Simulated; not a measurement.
In the unnamed program at the r²SCAN level (PAW), CsPbBr3 in the cubic perovskite structure (Pm-3m) relaxes to a = 5.934 Å. Cs has 12 nearest neighbours from 4.20 Å (cuboctahedral); Pb has 6 nearest neighbours from 2.97 Å (octahedral). Against the elements it lies at -1.48 eV/atom, with no fitted shifts.

The Kohn–Sham gap is 2.03 eV (direct). The valence maximum lies at R and the conduction minimum at R. The screened hybrid HSE06 puts the gap at 2.22 eV. Gap from r²SCAN with spin–orbit coupling: 0.75 eV. The hole mass is 0.17 mₑ (isotropic).

An equation-of-state fit gives a bulk modulus of 21.0 GPa. Bader charges are Cs +0.90, Pb +1.19, Br -0.70 e.

Measured, for comparison: a (Å) 5.874 [high temperature; as given in Roberto L. Moreira, Anderson Dias, Journal of Physics and Chemistry of Solids (2007), arXiv:cond-mat/0703451] against 5.934. The calculation is for a static lattice.

This is a known high-temperature phase of the composition, computed here at zero pressure and temperature. Symmetry was held in the r²SCAN relaxation; whether a distortion lowers the energy is not shown. The references are the lowest solids computed at this level, not always the standard phases. Scalar-relativistic: spin–orbit coupling is off unless named, which matters more the heavier the elements.

Potentials: the later of the program's two PAW sets.
